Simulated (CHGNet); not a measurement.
# Chalcopyrite ZnGeP₂

Computed with the machine-learned potential CHGNet-r²SCAN (trained on r²SCAN data).

Cell (relaxed at this level):

```xyz
8
Lattice="-2.7228 2.7228 5.3643 2.7228 -2.7228 5.3643 2.7228 2.7228 -5.3643" Properties=species:S:1:pos:R:3 pbc="T T T"
Zn     0.0000     0.0000     0.0000
Zn     0.0000     2.7228     2.6821
Ge     0.0000     0.0000     5.3643
Ge     2.7228     0.0000     2.6821
P      1.3185     1.3614     6.7053
P      1.3614    -1.3185     4.0232
P      1.4044     1.3614     1.3411
P      1.3614     4.0413    -1.3411
```

```json
{
 "lattice_constant_a": "5.446 Å",
 "lattice_parameter_c": "10.729 Å"
}
```

Measured, for comparison: lattice constant a 5.463 Å, lattice parameter c 10.74 Å (temperature not stated, no zero-point or thermal correction; as tabulated in Rashkeev et al. (1999), arXiv:cond-mat/9809378). Computed (rounded) less measured: lattice constant a -0.3 %, lattice parameter c -0.1 %. A static lattice is as a rule a little smaller and stiffer than an uncorrected measurement, which narrows the difference in the lattice constant a and would widen misses of the other sign.

A machine-learned potential is trained on density-functional data: it inherits that level's misses and adds fitting errors of its own.
